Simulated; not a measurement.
**Question.** SnO₂ (rutile, P4_2/mnm) is relaxed with the unnamed program at the LDA level (PAW). What lattice parameters of the conventional cell result?

**Answer.** a = 4.720 Å, c = 3.189 Å.

**Question.** Give the free coordinates with the occupied sites.

**Answer.** In one choice of origin and axes:

```csv
atom,site,symmetry,x,y,z
Sn,2a,m.mm,0.0000,0.0000,0.0000
O,4f,m.2m,0.3061,0.3061,0.0000
```

**Question.** Is it a metal or does it have a gap at this level?

**Answer.** A gap of 1.18 eV, direct.

Measured, for comparison: a (Å) 4.737 [room temperature; as given in Zenji Hiroi, Progress in Solid State Chemistry (2015), arXiv:1503.02262] against 4.720; c (Å) 3.186 [room temperature; as given in Zenji Hiroi, Progress in Solid State Chemistry (2015), arXiv:1503.02262] against 3.189. The calculation is for a static lattice.

The cell was relaxed with LDA under the symmetry of its start; phonons on a q-mesh show no instability. Spin–orbit coupling is left out wherever it is not named.

Potentials: the earlier of the program's two PAW sets. The files were generated under PBE; for other functionals the program regenerates the frozen cores, and for LDA and PBEsol the local potential too.
